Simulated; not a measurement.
### Question
Cr (bcc (W type), Im-3m) is relaxed with plane-wave PAW PBEsol. What lattice parameters of the conventional cell result?

### Answer
a = 2.814 Å.

Measured, for comparison: a (Å) 2.877 [static lattice; 0 K; as given in H. Levämäki, M. P. J. Punkkinen, K. Kokko et al., Physical Review B (2014), arXiv:1402.3671] against 2.814. The calculation is for a static lattice.

The cell was relaxed with PBEsol under the symmetry of its start. The workflow began spin-polarised and lost its moments. Textbook magnetic order: a spin-density-wave antiferromagnet.

Potentials: the later of the program's two PAW sets.
